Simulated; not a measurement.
Zinc-blende CuBr was calculated with r²SCANh (plane waves, PAW).

Run with plane-wave cutoff 520 eV, 8×8×8 k mesh, Fermi–Dirac smearing 0.01 eV, no spin polarisation, scalar-relativistic PAW data made under PBE.

Energies at three volumes about the minimum:

```csv
V (Å³/atom),E − E_lowest (meV/atom)
22.135,2.89
22.703,0.00
23.270,1.45
```

Problem. Fit a parabola by hand: where is the minimum, what lattice constant follows, and what is the bulk modulus?

Solution. Slopes: (0.00 − 2.89)/(22.703 − 22.135) = -5.088 and (1.45 − 0.00)/(23.270 − 22.703) = 2.557 meV/Å³. Curvature E″ = 2 × (2.557 − (-5.088))/(23.270 − 22.135) = 13.471 meV/Å⁶. From the middle of the first interval, the slope vanishes at V0 = 22.4190 − (-5.088)/13.471 = 22.797 Å³/atom. B = V0 E″ = 22.797 × 13.471 meV/Å³ × 0.1602 GPa per meV/Å³ = 49.2 GPa. With 8 atoms in the cube, a = (8 × 22.797)^(1/3) = 5.671 Å. The full Birch–Murnaghan fit to all volumes gives V0 = 22.785 Å³/atom and B0 = 47.8 GPa.

Measured, for comparison: bulk modulus 36.6 GPa (temperature not stated, not corrected to a static lattice; as tabulated in Gopakumar et al. (2017), arXiv:1612.07068); lattice constant a 5.676 Å (low temperature, extrapolated to low temperature; as tabulated in arXiv:1206.3780). Computed (rounded) less measured: bulk modulus +31 %.

The program is a quantum-chemistry and plane-wave code.
